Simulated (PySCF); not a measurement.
CH₆Si, triplet, at the geometry of the source list (a higher spin typed on purpose: for a closed-shell molecule this is an excited state), with bond 6-2 at 1.6 times its length; M062X/3-21G run with PySCF.

PySCF was given this input:
```python
from pyscf import gto, scf, dft

mol = gto.M(
    atom='''
Si   -0.906000    0.103500   -0.020300
C     0.976300   -0.111500    0.021900
H    -1.479500   -0.798500   -1.021500
H    -1.232900    1.488000   -0.368400
H    -1.464500   -0.212300    1.296200
H     1.417420   -1.742700    0.431660
H     1.432800    0.545900    0.757000
H     1.421800    0.115900   -0.942800
''',
    basis='3-21g',
    charge=0,
    spin=2,
    verbose=4,
)

mf = dft.UKS(mol)
mf.xc = 'm062x'
mf = mf.newton()
mf.kernel()
mf.analyze()
```

Q: Write the output that PySCF gives for this input, abridged.

A: 
```
PySCF version 2.14.0

[INPUT] verbose = 4
[INPUT] num. atoms = 8
[INPUT] num. electrons = 26
[INPUT] charge = 0
[INPUT] spin (= nelec alpha-beta = 2S) = 2
[INPUT] symmetry False subgroup None
[INPUT] Mole.unit = angstrom
[INPUT] Symbol           X                Y                Z      unit          X                Y                Z       unit  Magmom
[...]
nuclear repulsion = 60.9903973921086
number of shells = 24
number of NR pGTOs = 60
number of NR cGTOs = 34
basis = 3-21g
ecp = {}

******** <class 'pyscf.soscf.newton_ah.SecondOrderUKS'> ********
method = SecondOrderUKS
initial guess = minao
damping factor = 0
level_shift factor = 0
DIIS = <class 'pyscf.scf.diis.CDIIS'>
diis_start_cycle = 1
diis_space = 8
diis_damp = 0
SCF conv_tol = 1e-09
SCF conv_tol_grad = None
SCF max_cycles = 50
direct_scf = True
direct_scf_tol = 1e-13
number electrons alpha = 14  beta = 12
XC library pyscf.dft.libxc version 7.1.2
    S. Lehtola, C. Steigemann, M. J. T. Oliveira, and M. A. L. Marques,  SoftwareX 7, 1–5 (2018)
XC functionals = m062x
    Y. Zhao and D. G. Truhlar,  Theor. Chem. Acc. 120, 215 (2008)
    Y. Zhao and D. G. Truhlar,  Theor. Chem. Acc. 120, 215 (2008)
radial grids:
    Treutler-Ahlrichs [JCP 102, 346 (1995); DOI:10.1063/1.469408] (M4) radial grids

becke partition: Becke, JCP 88, 2547 (1988); DOI:10.1063/1.454033
pruning grids: <function nwchem_prune>
grids dens level: 3
symmetrized grids: False
atomic radii adjust function: <function treutler_atomic_radii_adjust>
small_rho_cutoff = 0
******** <class 'pyscf.dft.uks.UKS'> Newton solver flags ********
SCF tol = 1e-09
conv_tol_grad = None
max. SCF cycles = 50
direct_scf = True
direct_scf_tol = 1e-13
max_cycle_inner = 12
max_stepsize = 0.05
ah_start_tol = 1e+09
ah_level_shift = 0
ah_conv_tol = 1e-12
ah_lindep = 1e-14
ah_start_cycle = 1
ah_max_cycle = 40
ah_grad_trust_region = 2.5
kf_interval = 4
kf_trust_region = 5
canonicalization = True
Set conv_tol_grad to 3.16228e-05
tot grids = 92152

Initial guess E= -329.090493877246  |g|= 0.126238
macro= 0  E= -329.122296700926  delta_E= -0.0318028  |g|= 0.0335082  3 KF 12 JK
macro= 1  E= -329.123223294234  delta_E= -0.000926593  |g|= 0.00809135  3 KF 9 JK
macro= 2  E= -329.123244352904  delta_E= -2.10587e-05  |g|= 6.19857e-05  3 KF 11 JK
macro= 3  E= -329.123244352933  delta_E= -2.83649e-11  |g|= 1.03395e-05  1 KF 2 JK
Canonicalize SCF orbitals
macro X = 4  E=-329.123244352933  |g|= 1.03395e-05  total 11 KF 39 JK
converged SCF energy = -329.123244352933  <S^2> = 2.0046308  2S+1 = 3.0030856
**** SCF Summaries ****
Total Energy =                        -329.123244352932545
Nuclear Repulsion Energy =              60.990397392108591
One-electron Energy =                 -574.539507061265340
Two-electron Energy =                  184.425865316224190
Two-electron Coulomb Energy =          212.813298418340736
DFT Exchange-Correlation Energy =      -28.387433102116535
**** MO energy ****
                             alpha | beta                alpha | beta
[...]
To work with the spin densities directly, `use mulliken_meta_spin()` only printing them here.

 ** Mulliken spin pop alpha/beta on meta-lowdin orthogonal AOs **
 ** Mulliken Spin Density (per AO)  **
spin_pop of  0 Si 1s        0.00000
spin_pop of  0 Si 2s        0.00000
spin_pop of  0 Si 3s       -0.00697
spin_pop of  0 Si 4s        0.00083
spin_pop of  0 Si 2px       0.00001
spin_pop of  0 Si 2py       0.00000
spin_pop of  0 Si 2pz       0.00000
spin_pop of  0 Si 3px      -0.00153
spin_pop of  0 Si 3py      -0.02047
spin_pop of  0 Si 3pz      -0.00150
spin_pop of  0 Si 4px       0.00097
spin_pop of  0 Si 4py       0.00144
spin_pop of  0 Si 4pz       0.00017
spin_pop of  1 C 1s        0.00001
spin_pop of  1 C 2s        0.13019
spin_pop of  1 C 3s        0.00161
spin_pop of  1 C 2px       0.09430
spin_pop of  1 C 2py       0.72072
spin_pop of  1 C 2pz       0.07479
spin_pop of  1 C 3px       0.00026
spin_pop of  1 C 3py       0.00678
spin_pop of  1 C 3pz       0.00037
spin_pop of  2 H 1s        0.00385
spin_pop of  2 H 2s        0.00013
spin_pop of  3 H 1s        0.06004
spin_pop of  3 H 2s        0.00027
spin_pop of  4 H 1s        0.00385
spin_pop of  4 H 2s        0.00013
spin_pop of  5 H 1s        0.96991
spin_pop of  5 H 2s        0.01130
spin_pop of  6 H 1s       -0.02622
spin_pop of  6 H 2s        0.00048
spin_pop of  7 H 1s       -0.02621
spin_pop of  7 H 2s        0.00048
 ** Mulliken Spin Density (per atom)  **
spin density of  0 Si =     -0.02705
spin density of  1 C =      1.02903
spin density of  2 H =      0.00398
spin density of  3 H =      0.06031
spin density of  4 H =      0.00398
spin density of  5 H =      0.98121
spin density of  6 H =     -0.02574
spin density of  7 H =     -0.02572
 ** Mulliken pop alpha/beta on meta-lowdin orthogonal AOs **
 ** Mulliken pop       alpha | beta **
[...]
In total            14.00000 | 12.00000
 ** Mulliken atomic charges   ( Nelec_alpha | Nelec_beta ) **
charge of  0Si =      0.38511  (     6.79392      6.82097 )
charge of  1C =     -0.40162  (     3.71533      2.68629 )
charge of  2H =     -0.06964  (     0.53681      0.53283 )
charge of  3H =     -0.06097  (     0.56064      0.50033 )
charge of  4H =     -0.06961  (     0.53679      0.53282 )
charge of  5H =     -0.00583  (     0.99352      0.01231 )
charge of  6H =      0.11127  (     0.43150      0.45723 )
charge of  7H =      0.11130  (     0.43149      0.45721 )
Dipole moment(X, Y, Z, Debye):  0.08620,  0.99205, -0.25124
```
